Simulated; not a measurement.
With HSE06 (plane waves, PAW), KBr in the rock salt structure (Fm-3m) relaxes to a = 6.666 Å. K has 6 nearest neighbours from 3.33 Å (octahedral); Br has 6 nearest neighbours from 3.33 Å (octahedral).

The Kohn–Sham gap is 5.52 eV (direct). The valence maximum lies at Γ and the conduction minimum at Γ. Gap from HSE06 with spin–orbit coupling: 5.35 eV (at the special points and the edges found without it).

The bulk modulus is 14.2 GPa. Bader charges are K +0.85, Br -0.85 e.

Measured, for comparison: gap (eV) 7.40 [temperature not stated; as given in arXiv:cond-mat/9809176] against 5.52 (5.35 with spin–orbit coupling); a (Å) 6.541 [0 K or low temperature; as given in Klaus Doll, Hermann Stoll, Physical review. B, Condensed matter (1998), arXiv:cond-mat/9801031] against 6.666; B₀ (GPa) 17.9 [0 K or low temperature; 0 K; as given in Klaus Doll, Hermann Stoll, Physical review. B, Condensed matter (1998), arXiv:cond-mat/9801031] against 14.2. The calculation is for a static lattice.

Symmetry was held in the HSE06 relaxation. The hybrid was solved on a coarse mesh, the path and, where they were found, the r²SCAN edge points; its band edges are the extreme levels among these. Scalar-relativistic: spin–orbit coupling is off unless named, which matters more the heavier the elements.

Potentials: the later of the program's two PAW sets.
